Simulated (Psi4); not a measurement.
**OF2 (oxygen difluoride): r2SCAN/cc-pVTZ**

What is the vertical ionisation energy of OF2 (oxygen difluoride) at r2SCAN/cc-pVTZ? 

The calculation is run with Psi4 1.11.

2 further runs of the same task are left out: 2 set aside as unsound or not needed.

**What was measured.**

NIST CCCBDB quotes, for the gas: dipole moment 0.3 D.

How close the calculation comes is told below.

## 1. Starting point

OF2 has 3 atoms, charge 0, and is taken as a singlet. As SMILES, `FOF`. The shape is that of a PBE0-D4/def2-TZVP optimisation.

Bond lengths: F1–O2 1.381 Å, O2–F3 1.381 Å. Angles: F1–O2–F3 103.9°.

## 2. A single-point energy at r2SCAN/cc-pVTZ

Contents of calc.in:

```
memory 2.2 GB

molecule {
  0 1
  F      0.953290    -0.339960     0.488270
  O      0.000520     0.563910     0.062040
  F     -0.953810    -0.223960    -0.550310
  symmetry c1
}

set globals {
  basis                cc-pVTZ
  puream               true
  e_convergence        1e-09
  d_convergence        1e-08
  scf_type             pk
  dft_radial_points    99
  dft_spherical_points 590
}

E, wfn = energy('r2scan', return_wfn=True)
oeprop(wfn, 'QUADRUPOLE', 'MULLIKEN_CHARGES', 'WIBERG_LOWDIN_INDICES', title='R2SCAN')
```

Launch:

```console
$ psi4 -i calc.in -o calc.out -n 1
```

calc.out, cut to the lines that bear on the results:

```text
[...]
  Running in c1 symmetry.
[...]
  Nuclear repulsion =   74.899326329014286
[...]
  Multiplicity = 1
[...]
  Nalpha       = 13
  Nbeta        = 13
[...]
    Number of basis functions: 90
[...]
   @RKS iter   1:  -274.63459420396089   -2.89780e-01   3.38106e-03 DIIS/ADIIS
[...]
   @RKS iter  10:  -274.65680615696709   -2.59774e-11   5.00525e-09 DIIS
[...]
    Orbital Energies [Eh]
    ---------------------
    Doubly Occupied:
       1A    -24.569050     2A    -24.569047     3A    -19.170159
       4A     -1.313537     5A     -1.196663     6A     -0.902525
       7A     -0.595497     8A     -0.541157     9A     -0.508432
      10A     -0.415085    11A     -0.409244    12A     -0.400494
      13A     -0.286146
[...]
  @RKS Final Energy:  -274.65680615696709
   => Energetics <=
    Nuclear Repulsion Energy =             74.8993263290142863
    One-Electron Energy =                -530.4942438699958984
    Two-Electron Energy =                 210.1462606025963566
    DFT Exchange-Correlation Energy =     -29.2081492185818590
    Empirical Dispersion Energy =           0.0000000000000000
    VV10 Nonlocal Energy =                  0.0000000000000000
    Total Energy =                       -274.6568061569670931
[...]
 Multipole Moments:
 ------------------------------------------------------------------------------------
     Multipole            Electronic (a.u.)      Nuclear  (a.u.)        Total (a.u.)
 ------------------------------------------------------------------------------------
 L = 1.  Multiply by 2.5417464519 to convert [e a0] to [Debye]
 Dipole X            :         -0.0204183            0.0256463            0.0052279
 Dipole Y            :         -0.3807075            0.4778271            0.0971196
 Dipole Z            :         -0.0000000           -0.0000000           -0.0000000
 Magnitude           :                                                    0.0972602
 L = 2.  Multiply by 1.3450342976 to convert [e a0^2] to [Debye ang]
 Quadrupole XX       :        -86.6222917           75.8191544          -10.8031373
 Quadrupole XY       :          3.3138794           -3.2995260            0.0143534
[...]
  Mulliken Charges: (a.u.)
   Center  Symbol    Alpha    Beta     Spin     Total
       1     F     4.53290  4.53290  0.00000 -0.06579
       2     O     3.93420  3.93420  0.00000  0.13159
       3     F     4.53290  4.53290  0.00000 -0.06580
   Total alpha = 13.00000, Total beta = 13.00000, Total charge =  0.00000
  Wiberg Bond Indices using Orthogonal Lowdin Orbitals:
[...]
```

It took 34 s on 1 thread of Intel Xeon at 2.50GHz (Skylake/Cascade Lake), shared host; peak memory 1.3 GiB.

## 3. The doublet cation, same level

Contents of job.json:

```json
{
  "schema_name": "qcschema_input",
  "schema_version": 1,
  "molecule": {
    "schema_name": "qcschema_molecule",
    "schema_version": 2,
    "symbols": ["F", "O", "F"],
    "geometry": [1.80145702, -0.64243129, 0.92269657, 0.00098266, 1.06563546, 0.11723861, -1.80243967, -0.42322306, -1.03993518],
    "molecular_charge": 1,
    "molecular_multiplicity": 2,
    "fix_symmetry": "c1"
  },
  "driver": "energy",
  "model": {
    "method": "r2scan",
    "basis": "cc-pVTZ"
  },
  "keywords": {
    "reference": "uks",
    "puream": true,
    "e_convergence": 1e-09,
    "d_convergence": 1e-08,
    "scf_type": "pk",
    "dft_radial_points": 99,
    "dft_spherical_points": 590,
    "maxiter": 100,
    "scf_properties": ["MAYER_INDICES", "MULLIKEN_CHARGES", "LOWDIN_CHARGES"]
  }
}
```

Launch:

```console
$ psi4 --qcschema job.json -n 1 --memory 2200MB
```

stdout, cut to the lines that bear on the results:

```text
[...]
  Running in c1 symmetry.
[...]
  Nuclear repulsion =   74.899326465637344
[...]
  Multiplicity = 2
[...]
  Nalpha       = 13
  Nbeta        = 12
[...]
    Number of basis functions: 90
[...]
   @UKS iter   1:  -274.10156940733839    2.43245e-01   5.54898e-03 ADIIS/DIIS
[...]
   @UKS iter  13:  -274.18969645985476   -7.21911e-12   4.85636e-09 DIIS
[...]
   @S^2 Observed:                7.537045639E-01
[...]
  @UKS Final Energy:  -274.18969645985476
   => Energetics <=
    Nuclear Repulsion Energy =             74.8993264656373441
    One-Electron Energy =                -519.9993028560518269
    Two-Electron Energy =                 199.6021541188832202
    DFT Exchange-Correlation Energy =     -28.6918741883234922
    Empirical Dispersion Energy =           0.0000000000000000
    VV10 Nonlocal Energy =                  0.0000000000000000
    Total Energy =                       -274.1896964598547584
[...]
 Multipole Moments:
 ------------------------------------------------------------------------------------
     Multipole            Electronic (a.u.)      Nuclear  (a.u.)        Total (a.u.)
 ------------------------------------------------------------------------------------
 L = 1.  Multiply by 2.5417464519 to convert [e a0] to [Debye]
 Dipole X            :         -0.0107322            0.0256463            0.0149141
 Dipole Y            :         -0.2002050            0.4778271            0.2776221
 Dipole Z            :         -0.0000000            0.0000000           -0.0000000
 Magnitude           :                                                    0.2780224
[...]
  Mulliken Charges: (a.u.)
   Center  Symbol    Alpha    Beta     Spin     Total
       1     F     4.47563  4.28503  0.19059  0.23934
       2     O     4.04875  3.42993  0.61882  0.52132
       3     F     4.47563  4.28504  0.19059  0.23934
   Total alpha = 13.00000, Total beta = 12.00000, Total charge =  1.00000
  Lowdin Charges: (a.u.)
   Center  Symbol    Alpha    Beta     Spin     Total
       1     F     4.45085  4.25626  0.19460  0.29289
       2     O     4.09829  3.48748  0.61081  0.41423
       3     F     4.45086  4.25626  0.19459  0.29288
[...]
```

The result, in JSON:

```text
{
 "driver": "energy",
 "model": {
  "method": "r2scan",
  "basis": "cc-pVTZ"
 },
 "success": true,
 "return_result": -274.18969645985476,
 "properties": {
  "calcinfo_nbasis": 90,
  "calcinfo_nmo": 90,
  "calcinfo_nalpha": 13,
  "calcinfo_nbeta": 12,
  "calcinfo_natom": 3,
  "nuclear_repulsion_energy": 74.89932646563734,
  "return_energy": -274.18969645985476,
  "scf_one_electron_energy": -519.9993028560518,
  "scf_two_electron_energy": 199.60215411888322,
  "scf_xc_energy": -28.691874188323492,
  "scf_dipole_moment": [0.014914085003215838, 0.2776220640749194, -3.097484639264518e-15],
  "scf_total_energy": -274.18969645985476,
  "scf_iterations": 13
 }
}
```

It took 54 s on 1 thread of Intel Xeon at 2.50GHz (Skylake/Cascade Lake), shared host; peak memory 1.3 GiB.

## 4. Summary of results

At r2SCAN/cc-pVTZ:

| quantity | value |
| --- | --- |
| singlet OF2: total energy | -274.65681 Eh |
| singlet OF2: dipole moment | 0.25 D |
| singlet OF2: HOMO energy | -7.79 eV |
| singlet OF2: LUMO energy | -3.15 eV |
| singlet OF2: HOMO–LUMO gap | 4.64 eV |
| doublet cation: total energy | -274.18970 Eh |
| doublet cation: HOMO energy (highest over α and β) | -20.07 eV |
| doublet cation: LUMO energy (lowest over α and β) | -17.56 eV |
| doublet cation: ⟨S²⟩ | 0.754 |
| vertical ionisation energy (to the doublet cation) | 12.711 eV |

What this shows: The vertical ionisation energy comes to 12.71 eV (293 kcal/mol). The negative HOMO energy of the first species, 7.79 eV, lies 4.92 eV below that difference. At r2SCAN/cc-pVTZ: Experiment gives 0.30 D for the dipole moment (NIST CCCBDB), so the computed value is 0.05 D (18 %) too low. Mulliken charges (doublet cation) run from +0.24 on F1 to +0.52 on O2.
